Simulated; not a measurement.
# Os: computed property card

Os:
```xyz
2
Lattice="2.7158 0.0000 0.0000 -1.3579 2.3519 0.0000 0.0000 0.0000 4.2898" Properties=species:S:1:pos:R:3 pbc="T T T"
Os     0.0000     1.5680     1.0724
Os     1.3579     0.7840     3.2173
```

Space group P6_3/mmc (No. 194), hcp (Mg type); conventional cell a = 2.716 Å, b = 2.716 Å, c = 4.290 Å, α = 90.00°, β = 90.00°, γ = 120.00°.

Method: DFT-LDA with PAW potentials. The cell and atoms are relaxed at this level. Other levels are named where they apply.

**Cell and energy**

```
Property              Result
---------------  -----------
Volume per atom     13.70 Å³
Density          23.06 g/cm³
```

**Electronic structure**

```
Item                                                                         Value
------------------------------------  --------------------------------------------
Electronic character                                             metallic (no gap)
Density of states at the Fermi level  0.58 states/eV per atom (mean over ±0.08 eV)
```

**Mechanics**

```
Item                                                                                         Result
--------------------------------------------  -----------------------------------------------------
Bulk modulus (Birch–Murnaghan fit)                                                          448 GPa
Pressure derivative B′                                                                          4.7
Elastic constants (relaxed ions, GPa)         C11 = 816, C12 = 253, C13 = 248, C33 = 914, C44 = 283
Mechanical stability                                         stable (all eigenvalues of C positive)
Hill bulk and shear moduli                                                          449 and 289 GPa
Young's modulus                                                                             714 GPa
Poisson's ratio                                                                                0.23
Debye temperature from the elastic constants                                                  488 K
```

**Phonons**

```
Property                                       Result
-----------------------------  ----------------------
Highest zone-centre frequency                225 cm⁻¹
Zone-centre stability          no imaginary mode at Γ
```

Measured values beside these (the calculation is for a static lattice, so differences also hold thermal and zero-point effects unless the basis says static lattice):

```tsv
quantity	measured	LDA	basis and source
V (Å³/atom)	13.85	13.70	static lattice; 0 K; as given in K. Lejaeghere, V. Van Speybroeck, G. Van Oost et al., Critical reviews in solid state and materials sciences (2013), arXiv:1204.2733
B₀ (GPa)	425	448	static lattice; 0 K; zero-point energy and finite temperature contributions removed; as given in Vázquez-Parga, Fernández-Martínez, Viñes, J. Chem. Theory Comput. (2023), doi:10.1021/acs.jctc.3c00612
C11 (GPa)	763	816	0 K or low temperature; 0 K; as given in Zhong-Li Liu, Ya-Dong Wei, Xiao-Dong Xu et al., Computational Materials Science (2023), arXiv:2002.00005
C12 (GPa)	228	253	0 K or low temperature; 0 K; as given in Zhong-Li Liu, Ya-Dong Wei, Xiao-Dong Xu et al., Computational Materials Science (2023), arXiv:2002.00005
C13 (GPa)	218	248	0 K or low temperature; 0 K; as given in Zhong-Li Liu, Ya-Dong Wei, Xiao-Dong Xu et al., Computational Materials Science (2023), arXiv:2002.00005
C33 (GPa)	843	914	0 K or low temperature; 0 K; as given in Zhong-Li Liu, Ya-Dong Wei, Xiao-Dong Xu et al., Computational Materials Science (2023), arXiv:2002.00005
C44 (GPa)	269	283	0 K or low temperature; 0 K; as given in Zhong-Li Liu, Ya-Dong Wei, Xiao-Dong Xu et al., Computational Materials Science (2023), arXiv:2002.00005
```

The LDA relaxation kept the symmetry of its start. No spin polarisation was allowed. As this level gives no gap, shear constants depend on the k-mesh and smearing (Fermi–Dirac, 0.1 eV here). As this level gives no gap, phonon frequencies hold no LO–TO term and depend on the k-mesh and smearing (Fermi–Dirac, 0.1 eV here). Axis ratios of metals converge slowly with the k-mesh, so a and c are less sure than the volume. Spin–orbit coupling is left out wherever it is not named.

Potentials: the earlier of the program's two PAW sets. The files were generated under PBE; for other functionals the program regenerates the frozen cores, and for LDA and PBEsol the local potential too.
